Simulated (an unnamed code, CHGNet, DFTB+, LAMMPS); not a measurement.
**How well does each level of theory give the c axis length of rhombohedral A7 Bi?**

Reference value: 11.796 Å (measured, low temperature, zero-point motion not removed, hexagonal setting; as tabulated in Arnaud et al. (2016), arXiv:1602.08959).

Question: What do MEAM Bi.meam, GFN1-xTB as cut by DFTB+, CHGNet-r²SCAN, LDA, PBE, PBE+SOC, PBE-D3(BJ), rVV10, r²SCAN, r²SCAN-D4, r²SCAN+rVV10, HSE06 give, and how far is each from the reference?

Answer: 
| level (code) | value (Å) | difference (%) |
|---|---|---|
| MEAM Bi.meam (LAMMPS) | 11.598 | -1.68 |
| GFN1-xTB as cut by DFTB+ | 11.973 | +1.50 |
| CHGNet-r²SCAN | 10.818 | -8.29 |
| LDA (unnamed code) | 11.501 | -2.50 |
| PBE (unnamed code) | 12.195 | +3.38 |
| PBE+SOC (unnamed code) | 12.349 | +4.69 |
| PBE-D3(BJ) (unnamed code) | 11.654 | -1.20 |
| rVV10 (unnamed code) | 12.120 | +2.75 |
| r²SCAN (unnamed code) | 12.421 | +5.30 |
| r²SCAN-D4 (unnamed code) | 12.187 | +3.31 |
| r²SCAN+rVV10 (unnamed code) | 12.059 | +2.23 |
| HSE06 (unnamed code) | 12.236 | +3.73 |

Leaving aside MEAM Bi.meam (such potentials are often fitted to it): Once the reference is moved by up to 0.50 % (a margin picked here for doubts on the reference and the settings, and for temperature and zero-point motion) and values within 0.17 % count as equal, the nearest can be PBE-D3(BJ) (-1.20 %) or GFN1-xTB as cut by DFTB+ (+1.50 %). Among them CHGNet-r²SCAN (-8.29 %) misses by most.

The measured value isn't corrected to a static lattice, so vibrations enter the comparison.  Density-functional levels without +SOC have no spin–orbit coupling. GFN1-xTB as cut by DFTB+: the method was fitted mainly to molecules. GFN1-xTB as cut by DFTB+: codes differ in how they cut the long-range tail of xTB's charge interaction in a crystal, so the value belongs to this code. LDA: LDA has no dispersion term either, though it tends to give short spacings of layers, chains or molecules. PBE, PBE+SOC, r²SCAN, HSE06: the cell comes from a level without a dispersion term, which matters for the spacing of layers, chains or molecules. PBE+SOC: for a layered or molecular solid the relaxed cell lies over 5 % above the published volume, where the minimum can be shallow. Cutoffs and k meshes differ between the levels. The unnamed code's density-functional and Hartree–Fock values are scalar-relativistic unless marked +SOC, with PAW data made under PBE.

Empirical potentials (MEAM Bi.meam) are fitted to chosen data: where that held the value shown, agreement is built in, and what lay outside the fit can be far off. Machine-learned potentials (CHGNet-r²SCAN) are trained on DFT data: a solid inside that data is no test of them.

Differences are worked out from the printed values.

The unnamed code is a first-principles code.
